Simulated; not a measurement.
# NS+ (triplet): one geometry, many settings at distance N1–S2 = 1.272 Å

What do other methods and options give for NS+ (triplet) at this geometry, and how long do they take?

Method: the settings change from run to run; program: unnamed code, Gaussian basis.

42 further runs of the same task are left out: 11 for a known fault of the program, 22 that didn't finish, 9 set aside as unsound or not needed. Runs told in other sessions of the task aren't counted.

## (1) The system

The geometry derives from a PBE0/def2-TZVP stationary point (not a proven minimum). One bond is set to the value named and the two fragments are kept rigid.

2 atoms, charge 1, spin multiplicity 3.

Atoms are counted from 1 here; the program's logs count them from 0.

Bond lengths: N1–S2 1.272 Å.

Coordinates:

```xyz
2
NS
N     0.0000    0.0000    0.0000
S     0.0000    0.0000    1.2720
```

## (2) MP2 on ROHF/def2-SVPD

The input, in.yaml:

```yaml
crystal:
  periodic: [false, false, false]
  atoms:
    - {symbol: N, position_ang: [0.000000, 0.000000, 0.000000]}
    - {symbol: S, position_ang: [0.000000, 0.000000, 1.272000]}
basis:
  gaussian: {orbitals: def2-SVPD}
total_charge: 1
magnetization: {spin_polarized: false, initial_magnetization: 2}
correlation: {method: mp2, electrons: outside_noble_gas}
output: {forces: true}
```

The run is started by

```bash
> dft run in.yaml --threads 1 --pin off --events-out ev --progress --plain --max-ram 2393MiB
```

What it wrote:

```text
Functional definition: HF
  name "HF"
  cite "Fock, Z. Phys. 61, 126 (1930) doi:10.1007/BF01340294"
  parent pbe
  exchange = exact_x
  correlation = 0
439 factors; integrals over basis functions are off by at most 9.4e-4 eV
mean field evaluation 1: about -12273.2984 eV, gradient 3.4e1 eV
mean field evaluation 2: about -12273.4288 eV, gradient 3.4e1 eV
mean field evaluation 4: about -12277.5876 eV, gradient 4.4e0 eV
mean field evaluation 8: about -12278.0257 eV, gradient 1.1e0 eV
mean field evaluation 16: about -12278.0404 eV, gradient 3.0e-6 eV
mean field evaluation 32: about -12275.6429 eV, gradient 2.4e1 eV
mean field evaluation 64: about -12278.0326 eV, gradient 4.7e-1 eV
mean field evaluation 96: about -12276.0723 eV, gradient 2.9e-5 eV
mean field evaluation 128: about -12278.0395 eV, gradient 3.4e-1 eV
mean field -12278.04035084 eV, -451.2096605388 hartree, gradient 3.0e-6 eV, S^2 2.000000; 10 other end points of the search recorded, 0 dependent functions left out
mean field evaluation 160: about -12277.6648 eV, gradient 8.4e0 eV
mean field evaluation 192: about -12278.2572 eV, gradient 4.8e0 eV
6 core orbitals not correlated: weight in the atoms' cores, before any rotation towards them, 1.000 or more for the frozen orbitals, at most 0.000 for the correlated occupied ones
reference -12278.04035084 eV, -451.2096605388 hartree; 6, 4 occupied and 35, 37 virtual orbitals, 439 factors
second order -6.47997635 eV of doubles, -0.20302215 eV of singles
the calculation of the forces begins
Total energy: -12284.72334935 eV, -451.4552562040 hartree
Atom 0 at     0.000000     0.000000     0.000000 Å, force     0.000000    -0.000000   -28.139412 eV/Å
Atom 1 at     0.000000     0.000000     1.272000 Å, force    -0.000000     0.000000    28.139412 eV/Å
Dipole moment:     0.000000     0.000000    -0.014103 e Å
```

Run time: 1.7 s. Hardware: 1 thread of Arm Neoverse V1, shared host.

## (3) CCSDT on UHF/6-31G

The input, in.yaml:

```yaml
crystal:
  periodic: [false, false, false]
  atoms:
    - {symbol: N, position_ang: [0.000000, 0.000000, 0.000000]}
    - {symbol: S, position_ang: [0.000000, 0.000000, 1.272000]}
basis:
  gaussian: {orbitals: 6-31G}
total_charge: 1
magnetization: {spin_polarized: true, initial_magnetization: 2}
correlation: {method: ccsdt, electrons: outside_noble_gas}
output: {forces: true}
```

Same command.

What it wrote (excerpt; [...] marks lines left out):

```text
Functional definition: HF
  name "HF"
  cite "Fock, Z. Phys. 61, 126 (1930) doi:10.1007/BF01340294"
  parent pbe
[...]
462 factors; integrals over basis functions are off by at most 3.1e-8 eV
[...]
mean field -12278.77424658 eV, -451.2366307097 hartree, gradient 2.8e-6 eV, S^2 2.181501; 5 other end points of the search recorded, 0 dependent functions left out
determinant -12278.77424658 eV, -451.2366307097 hartree, with singles and doubles -12282.51039763 eV, -451.3739317284 hartree
determinant -12277.08138662 eV, -451.1744192536 hartree, with singles and doubles -12280.63344189 eV, -451.3049548773 hartree
determinant -12276.10790820 eV, -451.1386445816 hartree, with singles and doubles -12279.48685533 eV, -451.2628185981 hartree
6 core orbitals not correlated: weight in the atoms' cores, before any rotation towards them, 1.000 or more for the frozen orbitals, at most 0.000 for the correlated occupied ones
reference -12278.77424658 eV, -451.2366307097 hartree; 6, 4 occupied and 10, 12 virtual orbitals, 462 factors
second order -3.12320096 eV of doubles, -0.00000000 eV of singles
cycle   1  -3.27512712 eV  change   -1.5e-1 eV  update   8.4e-2
[...]
cycle  17  -3.84085655 eV  change   -8.9e-7 eV  update   8.3e-7
[...]
Total energy: -12282.61510313 eV, -451.3777795844 hartree
Atom 0 at     0.000000     0.000000     0.000000 Å, force     0.000000    -0.000000   -34.892332 eV/Å
Atom 1 at     0.000000     0.000000     1.272000 Å, force     0.000000     0.000000    34.892332 eV/Å
Dipole moment:     0.000000     0.000000    -0.001180 e Å
```

Run time: 3.9 s. Hardware: 1 thread of Arm Neoverse V1, shared host.

From the report: ⟨S²⟩ of the determinant 2.182 (pure triplet: 2.00); correlation -3.8409 eV; T1 0.049; largest double amplitude 0.13.

## (4) BCCD/6-31G

Changes to in.yaml since step 3:

```diff
@@ -9,3 +9,5 @@
 magnetization: {spin_polarized: true, initial_magnetization: 2}
-correlation: {method: ccsdt, electrons: outside_noble_gas}
+hamiltonian: {xc: {name: PBE}}
+correlation: {method: bccd, electrons: valence}
+scf: {lower_state_search: light}
 output: {forces: true}
```

Launched as before.

What it wrote (excerpt; [...] marks lines left out):

```text
Functional definition: PBE
  name "PBE"
  cite "Perdew, Burke & Ernzerhof, Phys. Rev. Lett. 77, 3865 (1996) doi:10.1103/PhysRevLett.77.3865"
  parent pbe
[...]
272 factors; integrals over basis functions are off by at most 1.2e-4 eV
[...]
mean field -12297.51227498 eV, -451.9252405522 hartree, gradient 1.3e-6 eV, S^2 2.006598; 1 other end points of the search recorded, 0 dependent functions left out
6 core orbitals not correlated: weight in the atoms' cores, before any rotation towards them, 1.000 or more for the frozen orbitals, at most 0.000 for the correlated occupied ones
reference -12278.01646343 eV, -451.2087826925 hartree; 6, 4 occupied and 10, 12 virtual orbitals, 272 factors
second order -4.19992506 eV of doubles, -0.30630418 eV of singles
cycle   1  -4.15135643 eV  change    3.5e-1 eV  update   7.5e-2
[...]
cycle  14  -4.39669550 eV  change    5.9e-8 eV  update   1.0e-6
WARN: the results are in doubt because among natural orbitals full CI differs from the method by -0.082 eV
[...]
Total energy: -12282.41315893 eV, -451.3703582718 hartree
Atom 0 at     0.000000     0.000000     0.000000 Å, force    -0.000000    -0.000000   -34.571957 eV/Å
Atom 1 at     0.000000     0.000000     1.272000 Å, force     0.000000    -0.000000    34.571957 eV/Å
Dipole moment:     0.000000    -0.000000    -0.009890 e Å
In doubt: among natural orbitals full CI differs from the method by -0.082 eV
```

Wall time 2.1 s (1 thread of Arm Neoverse V1, shared host).

From the report: ⟨S²⟩ of the determinant 2.007 (pure triplet: 2.00); correlation -4.3967 eV; largest double amplitude 0.12. The program marks this result as in doubt; its last lines say why.

## (5) HF (UHF)/cc-pVDZ

The input, in.yaml:

```yaml
crystal:
  periodic: [false, false, false]
  atoms:
    - {symbol: N, position_ang: [0.000000, 0.000000, 0.000000]}
    - {symbol: S, position_ang: [0.000000, 0.000000, 1.272000]}
basis:
  gaussian: {orbitals: cc-pVDZ}
total_charge: 1
magnetization: {spin_polarized: true, initial_magnetization: 2}
hamiltonian: {xc: hf, pseudopotentials: {relativity: scalar}}
output: {orbitals: {seedname: orbitals}}
```

Same command.

What it wrote:

```text
Functional definition: HF
  name "HF"
  cite "Fock, Z. Phys. 61, 126 (1930) doi:10.1007/BF01340294"
  parent pbe
  exchange = exact_x
  correlation = 0
332 factors; integrals over basis functions are off by at most 3.9e-4 eV
mean field evaluation 1: about -12305.1711 eV, gradient 2.8e1 eV
mean field evaluation 2: about -12305.1860 eV, gradient 2.8e1 eV
mean field evaluation 4: about -12309.3461 eV, gradient 4.0e0 eV
mean field evaluation 8: about -12309.9140 eV, gradient 5.1e-1 eV
mean field evaluation 16: about -12309.9333 eV, gradient 1.0e-5 eV
mean field evaluation 32: about -12308.8501 eV, gradient 5.5e-1 eV
mean field evaluation 64: about -12306.4951 eV, gradient 2.6e1 eV
mean field -12309.93329813 eV, -452.3817047340 hartree, gradient 1.0e-5 eV, S^2 2.117635; 0 other end points of the search recorded, 0 dependent functions left out
reference -12309.93329813 eV, -452.3817047340 hartree; 12, 10 occupied and 20, 22 virtual orbitals, 332 factors
Total energy: -12309.93329813 eV, -452.3817047340 hartree
Relativity: scalar
```

It took 0.3 s on 1 thread of Arm Neoverse V1, shared host.

From the report: ⟨S²⟩ of the determinant 2.118 (pure triplet: 2.00).

## (6) MP2 on ROHF/6-31G

The input, in.yaml:

```yaml
crystal:
  periodic: [false, false, false]
  atoms:
    - {symbol: N, position_ang: [0.000000, 0.000000, 0.000000]}
    - {symbol: S, position_ang: [0.000000, 0.000000, 1.272000]}
basis:
  gaussian: {orbitals: 6-31G}
total_charge: 1
magnetization: {spin_polarized: false, initial_magnetization: 2}
correlation: {method: mp2, electrons: outside_noble_gas}
scf: {lower_state_search: light}
```

Launched as before.

What it wrote (excerpt; [...] marks lines left out):

```text
Functional definition: HF
  name "HF"
  cite "Fock, Z. Phys. 61, 126 (1930) doi:10.1007/BF01340294"
  parent pbe
[...]
272 factors; integrals over basis functions are off by at most 1.2e-4 eV
[...]
mean field -12278.40715239 eV, -451.2231402469 hartree, gradient 2.2e-6 eV, S^2 2.000000; 6 other end points of the search recorded, 0 dependent functions left out
[...]
6 core orbitals not correlated: weight in the atoms' cores, before any rotation towards them, 1.000 or more for the frozen orbitals, at most 0.000 for the correlated occupied ones
reference -12278.40715239 eV, -451.2231402469 hartree; 6, 4 occupied and 10, 12 virtual orbitals, 272 factors
second order -3.70919028 eV of doubles, -0.09858311 eV of singles
Total energy: -12282.21492578 eV, -451.3630733380 hartree
```

It took 0.33 s on 1 thread of Arm Neoverse V1, shared host.

## (7) All runs side by side

Where basis and cores are those of an earlier FCI/6-31G run (-12282.6399 eV), and the records show the same count of frozen orbitals and kind of state, the miss against it is given; a blank cell means that this couldn't be shown. † marks a result that the program doubts.

```tsv
level	correlated	functions	energy (eV)	from FCI (meV)	time
MP2 on ROHF/def2-SVPD	outside noble gas	47	-12284.7233		1.7 s
CCSDT on UHF/6-31G	outside noble gas	22	-12282.6151	24.8	3.9 s
BCCD/6-31G (on PBE orbitals) †	valence	22	-12282.4132	226.7	2.1 s
HF (UHF)/cc-pVDZ (relativity set)		32	-12309.9333		0.3 s
MP2 on ROHF/6-31G	outside noble gas	22	-12282.2149	425.0	0.33 s
```

## (8) Results

| quantity | value |
| --- | --- |
| runs | 5 |
| quickest | HF (UHF)/cc-pVDZ (relativity set), 0.3 s |
| slowest | CCSDT on UHF/6-31G, 3.9 s |

**Reading.** Total energies in different bases, with other cores or another treatment of relativity can't be set against each other. CCSDT on UHF/6-31G took 13 times as long as HF (UHF)/cc-pVDZ (relativity set); the jobs differ in more than the method. Among the correlated runs with a miss given, it spans +25 to +425 meV. Cores frozen from Kohn-Sham orbitals shift the total energy.
